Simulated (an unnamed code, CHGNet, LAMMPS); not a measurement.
# Ladder of methods for the elastic constant C12 of diamond-structure Si

Reference value: 64.9 GPa (measured, low temperature, zero-point motion not removed; as tabulated in Tanner et al. (2021), arXiv:2110.11888).

```csv
level (code),value (GPa),cell (Å³/atom)
Tersoff Si.tersoff.mod (LAMMPS),65.3,20.00
CHGNet 0.3.0,48.4,20.36
LDA (unnamed code),64.3,19.70
PBE (unnamed code),?,20.46
r²SCAN0 (unnamed code),65.8,19.97
```

Task: Fill in the missing entries.

Result: 
- PBE (unnamed code), value (GPa): 56.7

Differences against the reference: Tersoff Si.tersoff.mod +0.6 %, CHGNet 0.3.0 -25 %, LDA -0.9 %, PBE -12.6 %, r²SCAN0 +1.4 %.

Leaving aside Tersoff Si.tersoff.mod (such potentials are often fitted to it): Once the reference is moved by up to 5.0 % (a margin picked here for doubts on the reference and the settings, and for temperature and zero-point motion) and values within 1.7 % count as equal, the nearest can be LDA (-0.9 %) or r²SCAN0 (+1.4 %). Among them CHGNet 0.3.0 (-25 %) misses by most. Within 20 %: LDA, PBE, r²SCAN0.

The measured value isn't corrected to a static lattice, so vibrations enter the comparison.  Each level is taken at its own relaxed cell. Cutoffs and k meshes differ between the levels. The unnamed code's density-functional and Hartree–Fock values are scalar-relativistic unless marked +SOC, with PAW data made under PBE.

Empirical potentials (Tersoff Si.tersoff.mod) are fitted to chosen data: where that held the value shown, agreement is built in, and what lay outside the fit can be far off. Machine-learned potentials (CHGNet 0.3.0) are trained on DFT data: a solid inside that data is no test of them.

Differences are worked out from the printed values.
